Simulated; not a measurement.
# SiH2 (singlet): from Hartree-Fock to the top rungs at distance Si1–H2 = 2.461 Å, cc-pVDZ, part 2 of 2

Gaussian basis; cc-pVDZ, core rule «outside noble gas», up to 5 orbitals frozen. Earlier steps stand in the parts before.

### 9 CCSDTQ on RHF

The input, in.yaml:

```yaml
crystal:
  periodic: [false, false, false]
  atoms:
    - {symbol: Si, position_ang: [0.000000, -0.093392, 0.022381]}
    - {symbol: H, position_ang: [0.000000, 1.628385, -1.736028]}
    - {symbol: H, position_ang: [0.000000, 0.973912, 1.112393]}
basis:
  gaussian: {orbitals: cc-pVDZ}
magnetization: {spin_polarized: false}
correlation: {method: ccsdtq, electrons: outside_noble_gas}
```

Started as:

```
$ dft run in.yaml --threads 1 --pin off --events-out ev --progress --plain --max-ram 2393MiB
```

Standard output:

```text
Functional definition: HF
  name "HF"
  cite "Fock, Z. Phys. 61, 126 (1930) doi:10.1007/BF01340294"
  parent pbe
  exchange = exact_x
  correlation = 0
502 factors; integrals over basis functions are off by at most 1.4e-7 eV
mean field evaluation 1: about -7888.6781 eV, gradient 9.9e0 eV
mean field evaluation 2: about -7888.6791 eV, gradient 9.9e0 eV
mean field evaluation 4: about -7889.3479 eV, gradient 8.2e-1 eV
mean field evaluation 8: about -7889.3550 eV, gradient 6.4e-4 eV
mean field evaluation 16: about -7889.3550 eV, gradient 2.1e-6 eV
mean field -7889.35503103 eV, -289.9284497935 hartree, gradient 2.1e-6 eV, S^2 0.000000; 0 other end points of the search recorded, 0 dependent functions left out; unrestricted orbitals would lower it
5 core orbitals not correlated: weight in the atoms' cores, before any rotation towards them, 1.000 or more for the frozen orbitals, at most 0.000 for the correlated occupied ones
reference -7889.35503103 eV, -289.9284497935 hartree; 3, 3 occupied and 20, 20 virtual orbitals, 502 factors
second order -2.53455816 eV of doubles, -0.00000000 eV of singles
cycle   1  -3.13080717 eV  change   -6.0e-1 eV  update   9.8e-2
cycle   2  -3.62161676 eV  change   -4.9e-1 eV  update   5.6e-2
cycle   3  -3.71264345 eV  change   -9.1e-2 eV  update   2.5e-2
cycle   4  -3.71824870 eV  change   -5.6e-3 eV  update   1.0e-2
cycle   5  -3.72857987 eV  change   -1.0e-2 eV  update   3.5e-3
cycle   6  -3.72480396 eV  change    3.8e-3 eV  update   1.5e-3
cycle   7  -3.72415656 eV  change    6.5e-4 eV  update   6.9e-4
cycle   8  -3.72528178 eV  change   -1.1e-3 eV  update   2.7e-4
cycle   9  -3.72508718 eV  change    1.9e-4 eV  update   1.1e-4
cycle  10  -3.72501411 eV  change    7.3e-5 eV  update   5.8e-5
cycle  11  -3.72499993 eV  change    1.4e-5 eV  update   3.4e-5
cycle  12  -3.72501768 eV  change   -1.8e-5 eV  update   1.7e-5
cycle  13  -3.72501835 eV  change   -6.7e-7 eV  update   8.1e-6
cycle  14  -3.72501165 eV  change    6.7e-6 eV  update   3.8e-6
cycle  15  -3.72501237 eV  change   -7.3e-7 eV  update   1.7e-6
cycle  16  -3.72501347 eV  change   -1.1e-6 eV  update   7.9e-7
cycle  17  -3.72501418 eV  change   -7.1e-7 eV  update   3.7e-7
Total energy: -7893.08004521 eV, -290.0653415397 hartree
```

Run time: 5.5 s. Hardware: 1 thread of Arm Neoverse V1, shared host.

From the report: correlation -3.7250 eV; T1 0.036; largest double amplitude 0.28.

### 10 CASSCF and MRCISD+Q, 2 electrons in 2 orbitals

in.yaml: that of step 9 with these lines changed.

```diff
@@ -8,3 +8,2 @@
   gaussian: {orbitals: cc-pVDZ}
-magnetization: {spin_polarized: false}
-correlation: {method: ccsdtq, electrons: outside_noble_gas}
+correlation: {method: fic_mrcisd_q, electrons: outside_noble_gas, active_space: {window: {electrons: 2, orbitals: 2}}}
```

The command is unchanged.

Standard output:

```text
Functional definition: HF
  name "HF"
  cite "Fock, Z. Phys. 61, 126 (1930) doi:10.1007/BF01340294"
  parent pbe
  exchange = exact_x
  correlation = 0
272 factors; integrals over basis functions are off by at most 1.0e-3 eV
mean field evaluation 1: about -7888.6781 eV, gradient 9.9e0 eV
mean field evaluation 2: about -7888.6791 eV, gradient 9.9e0 eV
mean field evaluation 4: about -7889.3479 eV, gradient 8.2e-1 eV
mean field evaluation 8: about -7889.3550 eV, gradient 6.2e-4 eV
mean field -7889.35501611 eV, -289.9284492453 hartree, gradient 2.2e-6 eV, S^2 0.000000; 0 other end points of the search recorded, 0 dependent functions left out; unrestricted orbitals would lower it
reference -7889.35501611 eV, -289.9284492453 hartree; 8, 8 occupied and 20, 20 virtual orbitals, 272 factors
state -7890.41819294 eV, -289.9675202730 hartree
contracted CI cycle   1: correlation 0.00000000 eV, 0.0000000000 hartree, residual 1.04e1 eV
contracted CI cycle   2: correlation -2.41514014 eV, -0.0887547631 hartree, residual 1.76e0 eV
contracted CI cycle   3: correlation -2.50197611 eV, -0.0919459262 hartree, residual 6.06e-1 eV
contracted CI cycle   4: correlation -2.51188150 eV, -0.0923099426 hartree, residual 2.49e-1 eV
contracted CI cycle   5: correlation -2.51345347 eV, -0.0923677115 hartree, residual 9.04e-2 eV
contracted CI cycle   6: correlation -2.51370717 eV, -0.0923770348 hartree, residual 3.87e-2 eV
contracted CI cycle   7: correlation -2.51375498 eV, -0.0923787915 hartree, residual 1.81e-2 eV
contracted CI cycle   8: correlation -2.51376335 eV, -0.0923790993 hartree, residual 6.98e-3 eV
contracted CI cycle   9: correlation -2.51376458 eV, -0.0923791444 hartree, residual 2.41e-3 eV
contracted CI cycle  10: correlation -2.51376476 eV, -0.0923791509 hartree, residual 1.14e-3 eV
state -7890.41819294 eV, -289.9675202730 hartree; corrected -7893.12707932 eV, -290.0670700112 hartree
state -7889.88193746 eV, -289.9478132477 hartree
contracted CI cycle   1: correlation 0.00000000 eV, 0.0000000000 hartree, residual 1.08e1 eV
contracted CI cycle   2: correlation -2.63448165 eV, -0.0968154148 hartree, residual 2.51e0 eV
contracted CI cycle   3: correlation -2.85228938 eV, -0.1048197013 hartree, residual 1.08e0 eV
contracted CI cycle   4: correlation -2.88990195 eV, -0.1062019380 hartree, residual 4.21e-1 eV
contracted CI cycle   5: correlation -2.89566832 eV, -0.1064138482 hartree, residual 1.64e-1 eV
contracted CI cycle   6: correlation -2.89654141 eV, -0.1064459336 hartree, residual 6.96e-2 eV
contracted CI cycle   7: correlation -2.89668757 eV, -0.1064513047 hartree, residual 3.06e-2 eV
contracted CI cycle   8: correlation -2.89671663 eV, -0.1064523727 hartree, residual 1.29e-2 eV
contracted CI cycle   9: correlation -2.89672186 eV, -0.1064525651 hartree, residual 5.25e-3 eV
contracted CI cycle  10: correlation -2.89672265 eV, -0.1064525939 hartree, residual 2.05e-3 eV
contracted CI cycle  11: correlation -2.89672277 eV, -0.1064525983 hartree, residual 8.12e-4 eV
state -7889.88193746 eV, -289.9478132477 hartree; corrected -7893.14509405 eV, -290.0677320404 hartree
state -7889.88193746 eV, -289.9478132477 hartree; corrected -7893.14509405 eV, -290.0677320404 hartree
the orbitals are reached from a further start. From the first start the search ends at -7890.41818589 eV, -289.9675200140 hartree
WARN: the results are in doubt because another end's mean lies 0.536 eV lower, and its corrected mean 0.018 eV higher
Total energy: -7893.14509405 eV, -290.0677320404 hartree
In doubt: another end's mean lies 0.536 eV lower, and its corrected mean 0.018 eV higher
```

It took 0.57 s on 1 thread of Arm Neoverse V1, shared host.

From the report: 2 determinants; active occupations 1.92, 0.08. The program marks this result as in doubt; its last lines say why.

### 11 CASSCF and NEVPT2, 2 electrons in 2 orbitals

in.yaml: that of step 10 with these lines changed.

```diff
@@ -8,2 +8,2 @@
   gaussian: {orbitals: cc-pVDZ}
-correlation: {method: fic_mrcisd_q, electrons: outside_noble_gas, active_space: {window: {electrons: 2, orbitals: 2}}}
+correlation: {method: sc_nevpt2, electrons: outside_noble_gas, active_space: {window: {electrons: 2, orbitals: 2}}}
```

Same command.

Standard output:

```text
Functional definition: HF
  name "HF"
  cite "Fock, Z. Phys. 61, 126 (1930) doi:10.1007/BF01340294"
  parent pbe
  exchange = exact_x
  correlation = 0
272 factors; integrals over basis functions are off by at most 1.0e-3 eV
mean field evaluation 1: about -7888.6781 eV, gradient 9.9e0 eV
mean field evaluation 2: about -7888.6791 eV, gradient 9.9e0 eV
mean field evaluation 4: about -7889.3479 eV, gradient 8.2e-1 eV
mean field evaluation 8: about -7889.3550 eV, gradient 6.2e-4 eV
mean field -7889.35501611 eV, -289.9284492453 hartree, gradient 2.2e-6 eV, S^2 0.000000; 0 other end points of the search recorded, 0 dependent functions left out; unrestricted orbitals would lower it
reference -7889.35501611 eV, -289.9284492453 hartree; 8, 8 occupied and 20, 20 virtual orbitals, 272 factors
state -7890.41819294 eV, -289.9675202730 hartree
state -7890.41819294 eV, -289.9675202730 hartree; corrected -7892.34246856 eV, -290.0382360978 hartree
state -7889.88193746 eV, -289.9478132477 hartree
state -7889.88193746 eV, -289.9478132477 hartree; corrected -7891.95715095 eV, -290.0240759367 hartree
state -7890.41819294 eV, -289.9675202730 hartree; corrected -7892.34246856 eV, -290.0382360978 hartree
Total energy: -7892.34246856 eV, -290.0382360978 hartree
```

Run time: 0.27 s. Hardware: 1 thread of Arm Neoverse V1, shared host.

From the report: 4 determinants; active occupations 1.82, 0.18.

### 12 CASSCF and MRCISD+Q, 6 electrons in 6 orbitals

in.yaml: that of step 11 with these lines changed.

```diff
@@ -8,2 +8,2 @@
   gaussian: {orbitals: cc-pVDZ}
-correlation: {method: sc_nevpt2, electrons: outside_noble_gas, active_space: {window: {electrons: 2, orbitals: 2}}}
+correlation: {method: fic_mrcisd_q, electrons: outside_noble_gas, active_space: {window: {electrons: 6, orbitals: 6}, shells: [{species: H, l: s, shell: 1}, {species: Si, l: s, shell: 3}, {species: Si, l: p, shell: 3}]}}
```

Launched as before.

Standard output:

```text
Functional definition: HF
  name "HF"
  cite "Fock, Z. Phys. 61, 126 (1930) doi:10.1007/BF01340294"
  parent pbe
  exchange = exact_x
  correlation = 0
502 factors; integrals over basis functions are off by at most 1.4e-7 eV
mean field evaluation 1: about -7888.6781 eV, gradient 9.9e0 eV
mean field evaluation 2: about -7888.6791 eV, gradient 9.9e0 eV
mean field evaluation 4: about -7889.3479 eV, gradient 8.2e-1 eV
mean field evaluation 8: about -7889.3550 eV, gradient 6.4e-4 eV
mean field -7889.35503103 eV, -289.9284497935 hartree, gradient 2.1e-6 eV, S^2 0.000000; 0 other end points of the search recorded, 0 dependent functions left out; unrestricted orbitals would lower it
reference -7889.35503103 eV, -289.9284497935 hartree; 8, 8 occupied and 20, 20 virtual orbitals, 502 factors
state -7891.37237080 eV, -290.0025856626 hartree
contracted CI cycle   1: correlation 0.00000000 eV, 0.0000000000 hartree, residual 8.73e0 eV
contracted CI cycle   2: correlation -1.54370927 eV, -0.0567302693 hartree, residual 1.98e0 eV
contracted CI cycle   3: correlation -1.62254171 eV, -0.0596273079 hartree, residual 4.70e-1 eV
contracted CI cycle   4: correlation -1.62663379 eV, -0.0597776893 hartree, residual 1.19e-1 eV
contracted CI cycle   5: correlation -1.62689807 eV, -0.0597874013 hartree, residual 2.98e-2 eV
contracted CI cycle   6: correlation -1.62691517 eV, -0.0597880296 hartree, residual 7.90e-3 eV
contracted CI cycle   7: correlation -1.62691631 eV, -0.0597880718 hartree, residual 1.99e-3 eV
contracted CI cycle   8: correlation -1.62691639 eV, -0.0597880747 hartree, residual 5.85e-4 eV
state -7891.37237080 eV, -290.0025856626 hartree; corrected -7893.06696007 eV, -290.0648606696 hartree
Total energy: -7893.06696007 eV, -290.0648606696 hartree
Checks for a lower state left out: starts, orbital_swaps
```

Wall time 0.69 s (1 thread of Arm Neoverse V1, shared host).

From the report: 200 determinants; active occupations 1.98, 1.93, 1.82, 0.17, 0.07, 0.03.

### 13 CASSCF and NEVPT2, 6 electrons in 6 orbitals

The input, in.yaml:

```yaml
crystal:
  periodic: [false, false, false]
  atoms:
    - {symbol: Si, position_ang: [0.000000, -0.093392, 0.022381]}
    - {symbol: H, position_ang: [0.000000, 1.628385, -1.736028]}
    - {symbol: H, position_ang: [0.000000, 0.973912, 1.112393]}
basis:
  gaussian: {orbitals: cc-pVDZ}
correlation: {method: sc_nevpt2, electrons: outside_noble_gas, active_space: {window: {electrons: 6, orbitals: 6}, shells: [{species: H, l: s, shell: 1}, {species: Si, l: s, shell: 3}, {species: Si, l: p, shell: 3}]}}
```

Same command.

Standard output:

```text
Functional definition: HF
  name "HF"
  cite "Fock, Z. Phys. 61, 126 (1930) doi:10.1007/BF01340294"
  parent pbe
  exchange = exact_x
  correlation = 0
502 factors; integrals over basis functions are off by at most 1.4e-7 eV
mean field evaluation 1: about -7888.6781 eV, gradient 9.9e0 eV
mean field evaluation 2: about -7888.6791 eV, gradient 9.9e0 eV
mean field evaluation 4: about -7889.3479 eV, gradient 8.2e-1 eV
mean field evaluation 8: about -7889.3550 eV, gradient 6.4e-4 eV
mean field -7889.35503103 eV, -289.9284497935 hartree, gradient 2.1e-6 eV, S^2 0.000000; 0 other end points of the search recorded, 0 dependent functions left out; unrestricted orbitals would lower it
reference -7889.35503103 eV, -289.9284497935 hartree; 8, 8 occupied and 20, 20 virtual orbitals, 502 factors
state -7891.37237080 eV, -290.0025856626 hartree
state -7891.37237080 eV, -290.0025856626 hartree; corrected -7892.54093322 eV, -290.0455295393 hartree
Total energy: -7892.54093322 eV, -290.0455295393 hartree
Checks for a lower state left out: starts, orbital_swaps
```

Run time: 0.39 s. Hardware: 1 thread of Arm Neoverse V1, shared host.

From the report: 200 determinants; active occupations 1.98, 1.93, 1.82, 0.17, 0.07, 0.03.

### 14 Full CI

The input, in.yaml:

```yaml
crystal:
  periodic: [false, false, false]
  atoms:
    - {symbol: Si, position_ang: [0.000000, -0.093392, 0.022381]}
    - {symbol: H, position_ang: [0.000000, 1.628385, -1.736028]}
    - {symbol: H, position_ang: [0.000000, 0.973912, 1.112393]}
basis:
  gaussian: {orbitals: cc-pVDZ}
correlation: {method: fci, electrons: outside_noble_gas}
```

Launched as before.

Standard output:

```text
Functional definition: HF
  name "HF"
  cite "Fock, Z. Phys. 61, 126 (1930) doi:10.1007/BF01340294"
  parent pbe
  exchange = exact_x
  correlation = 0
502 factors; integrals over basis functions are off by at most 1.4e-7 eV
mean field evaluation 1: about -7888.6781 eV, gradient 9.9e0 eV
mean field evaluation 2: about -7888.6791 eV, gradient 9.9e0 eV
mean field evaluation 4: about -7889.3479 eV, gradient 8.2e-1 eV
mean field evaluation 8: about -7889.3550 eV, gradient 6.4e-4 eV
mean field -7889.35503103 eV, -289.9284497935 hartree, gradient 2.1e-6 eV, S^2 0.000000; 0 other end points of the search recorded, 0 dependent functions left out; unrestricted orbitals would lower it
mean field evaluation 16: about -7889.7714 eV, gradient 1.8e-1 eV
5 core orbitals not correlated: weight in the atoms' cores, before any rotation towards them, 1.000 or more for the frozen orbitals, at most 0.000 for the correlated occupied ones
reference -7889.35503103 eV, -289.9284497935 hartree; 3, 3 occupied and 20, 20 virtual orbitals, 502 factors
state -7893.08002466 eV, -290.0653407844 hartree
Total energy: -7893.08002466 eV, -290.0653407844 hartree
```

It took 4.9 s on 1 thread of Arm Neoverse V1, shared host.

From the report: 1,573,121 determinants, symmetry A'.

### 15 How many determinants matter

Natural occupations of the FCI state about the gap (report; correlated orbitals 1 to 10): 1.955, 1.906, 1.797, 0.188, 0.058, 0.034, 0.012, 0.010, 0.008, 0.007. The count of effectively unpaired electrons, Σ n²(2 − n)², is 0.31; a single determinant of this spin has 0.

### 16 All levels against the top one

The yardstick is full CI for this spin, exact in this basis with these frozen cores. Rows without a time come out of other runs: HF, MP2 and CCSD of CCSD(T), CCSDT of CCSDT(Q), CASSCF and MRCISD of the multireference runs.

Differences are taken before rounding.

| method | energy from the lowest RHF (kcal/mol) | from FCI (kcal/mol) | time |
| --- | --- | --- | --- |
| RHF | 0.00 | +85.90 |  |
| UHF | -9.65 | +76.25 | 0.39 s |
| RMP2 | -58.45 | +27.45 |  |
| UMP2 | -55.06 | +30.84 |  |
| CISD | -76.98 | +8.92 | 0.39 s |
| RCCSD | -82.45 | +3.45 |  |
| UCCSD | -81.40 | +4.50 |  |
| RCCSD(T) | -85.15 | +0.75 | 0.24 s |
| UCCSD(T) | -84.24 | +1.66 | 1.6 s |
| BCCD(T) | -85.11 | +0.80 | 0.3 s |
| RCCSDT | -85.80 | +0.10 |  |
| UCCSDT | -85.73 | +0.17 |  |
| RCCSDT(Q) | -85.89 | +0.01 | 0.72 s |
| UCCSDT(Q) | -85.90 | 0.00 | 4.2 s |
| RCCSDTQ | -85.90 | 0.00 | 5.5 s |
| CASSCF pair | -24.52 | +61.38 |  |
| NEVPT2 pair | -68.89 | +17.01 | 0.27 s |
| CASSCF valence | -46.52 | +39.38 |  |
| NEVPT2 valence | -73.47 | +12.43 | 0.39 s |
| MRCISD valence | -84.04 | +1.86 |  |
| MRCISD+Q valence | -85.60 | +0.30 | 0.69 s |
| FCI | -85.90 | 0 | 4.9 s |

Among the levels timed on like hardware and quicker than the yardstick, those that no quicker one beats, quickest first: RCCSD(T) (0.24 s, +0.75 kcal/mol); MRCISD+Q valence (0.69 s, +0.30 kcal/mol); RCCSDT(Q) (0.72 s, +0.01 kcal/mol); UCCSDT(Q) (4.2 s, 0.00 kcal/mol). Runs this short are mostly start-up, so their order is noise.

Not comparable, so not listed: CASSCF and MRCISD+Q, 2 electrons in 2 orbitals (they don't share determinant, frozen orbitals or solution with the rows shown, or repeat one).

### 17 Summary of results

This closing draws on all 2 parts.

| quantity | value |
| --- | --- |
| FCI below the RHF energy | -3.7250 eV |
| RMP2 from FCI | +27.45 kcal/mol |
| UMP2 from FCI | +30.84 kcal/mol |
| RCCSD from FCI | +3.45 kcal/mol |
| RCCSD(T) from FCI | +0.75 kcal/mol |
| UCCSD(T) from FCI | +1.66 kcal/mol |
| RCCSDT(Q) from FCI | +0.01 kcal/mol |
| UCCSDT(Q) from FCI | 0.00 kcal/mol |
| NEVPT2 pair from FCI | +17.01 kcal/mol |
| NEVPT2 valence from FCI | +12.43 kcal/mol |
| MRCISD+Q valence from FCI | +0.30 kcal/mol |
| levels within 1 kcal/mol (43 meV) | RCCSD(T), BCCD(T), RCCSDT, UCCSDT, RCCSDT(Q), UCCSDT(Q), RCCSDTQ, MRCISD+Q valence |
| T1 diagnostic | 0.035 |
| effectively unpaired electrons | 0.31 |

What this shows: RCCSD(T) lands +0.75 kcal/mol from the yardstick (0.9 % of the correlation energy). CCSD(T) misses by +0.75 kcal/mol on the restricted determinant and by +1.66 kcal/mol on the unrestricted one; the two need not hold the same state or core. The occupations show some static correlation. Of the multireference levels listed MRCISD+Q valence comes nearest in total energy (+0.30 kcal/mol), which doesn't show that its space is the better one. Coupled cluster took another determinant than the lowest Hartree-Fock one. These misses are within one basis, not against nature.
